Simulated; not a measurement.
Lattice parameter a of some elemental solids other than molecular ones

Method: PBEsol+SOC (PAW). References are measured values corrected to a static lattice or taken at low temperature (these still hold zero-point motion). The table is a random draw of 6 from 9 solids with such references.

Values in Å.

```json
[
 {"solid": "fcc Au", "reference": "4.062", "PBEsol+SOC": "4.072", "error (%)": "+0.25"},
 {"solid": "fcc Pt", "reference": "3.913", "PBEsol+SOC": "3.920", "error (%)": "+0.18"},
 {"solid": "fcc Ir", "reference": "3.831", "PBEsol+SOC": "3.832", "error (%)": "+0.03"},
 {"solid": "bcc W", "reference": "3.16", "PBEsol+SOC": "3.155", "error (%)": "-0.16"},
 {"solid": "bcc Ba", "reference": "4.995", "PBEsol+SOC": "4.880", "error (%)": "-2.30"},
 {"solid": "grey tin (α-Sn)", "reference": "6.477", "PBEsol+SOC": "6.540", "error (%)": "+0.97"}
]
```

Over these 6 solids the mean error is -0.17 %, the mean absolute error 0.65 % (median 0.21 %), and the worst case bcc Ba at -2.30 %; the value is too high in 4 of 6 cases. Over all 9 the mean error is -0.15 % and the mean absolute error 0.62 % (median 0.49 %).

All these references are brought to a static lattice.

Differences are worked out from the printed values.

The program's density-functional and Hartree–Fock values are scalar-relativistic unless marked +SOC, with PAW data made under PBE.

Not in this set, of the elemental solids other than molecular ones with a reference value in our tables and a result at some level: 20 for no value at PBEsol+SOC (not run, a failed fit, an unstable or unbound cell, or a value held back for tests); 19 for a reference at room or unstated temperature; 4 for a high-temperature or high-pressure phase. These can be a level's worst cases. At least 1 more with a reference value is held back for tests. Layered and molecular crystals are counted apart. The metals Ce to Yb are counted apart.

References as tabulated in Mejia-Rodriguez and Trickey (2018), arXiv:1807.09216; Csonka et al. (2009), arXiv:0903.4037.
